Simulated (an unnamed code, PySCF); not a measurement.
Species: Si$_{2}$H$_{6}$, charge 0, singlet. Si2H6 (SMILES [SiH3][SiH3]).
B3LYP-D3(BJ)/def2-TZVP minimum from the unnamed code:
```xyz
8

Si     0.0002    -0.0110     1.1721
Si    -0.0002     0.0110    -1.1721
H     -0.0004     1.3752     1.6997
H     -1.2040    -0.7120     1.6803
H      1.2055    -0.7108     1.6798
H      0.0004    -1.3752    -1.6997
H     -1.2055     0.7108    -1.6798
H      1.2040     0.7120    -1.6803
```
Charge 0, spin multiplicity 1.

Total energies in hartree (unnamed code). Radicals and triplets start from unrestricted determinants; spin-orbit coupling is neglected. Cores are frozen in correlated methods. No relativity. Where a partner has so few electrons that a lower coupled-cluster level is exact, that level stands in.

```tsv
species	HF/cc-pV(T+d)Z	CCSD(T)/cc-pV(T+d)Z	HF/cc-pV(Q+d)Z	CCSD(T)/cc-pV(Q+d)Z	CCSD(T)/cc-pV(D+d)Z	CCSDT(Q)/cc-pV(D+d)Z
1: Si2H6 (silylsilane, SMILES [SiH3][SiH3])	-581.37602	-581.69968	-581.38319	-581.72298	-581.62335	-581.62479
2: Si (triplet)	-288.85649	-288.93344	-288.85845	-288.93781	-288.91643	-288.91690
3: H (doublet)	-0.49981	-0.49981	-0.49995	-0.49995	-0.49928	-0.49928
```

**Question.** Work out the enthalpy of formation at 298 K (by atomisation, with ideal-gas terms from PySCF's Hessian at B3LYP-D3(BJ)/def2-TZVP and the atoms' measured values of the G2/97 table; no spin-orbit terms) in kJ/mol: take Hartree-Fock from cc-pV(Q+d)Z, extrapolate the CCSD(T) correlation energy as X^-3 (X = 3, 4), and add CCSDT(Q) - CCSD(T) in cc-pV(D+d)Z. The further terms named in the bracket sum to +0.87623 hartree. 1 hartree = 2625.5 kJ/mol.

**Answer.** 
Species 1: correlation (64·(-0.33979) - 27·(-0.32366))/37 = -0.35156; step -0.00144; E1 = -581.38319 + (-0.35156) + (-0.00144) = -581.73619
Species 2: correlation (64·(-0.07936) - 27·(-0.07695))/37 = -0.08112; step -0.00047; E2 = -288.85845 + (-0.08112) + (-0.00047) = -288.94004
Species 3: correlation (64·(0.00000) - 27·(0.00000))/37 = 0.00000; step +0.00000; E3 = -0.49995 + (0.00000) + (+0.00000) = -0.49995
+1·E1 -2·E2 -6·E3 +0.87623 = 0.01982 hartree = 52.0 kJ/mol. Measured: 19.1 kcal/mol, 79.9 kJ/mol (G2/97 table in ASE (Curtiss et al.)); atomic spin-orbit terms, which the calculations lack, would raise the computed values. The composite differs from it by -27.9 kJ/mol; core, relativistic and spin-orbit terms are not in it. Another state or conformer is not the cause, since staggered closed-shell disilane is the ground state. Part of so large a gap may come from the measured values: that of disilane itself, and that of the silicon atom, which is hard to measure and enters twice.
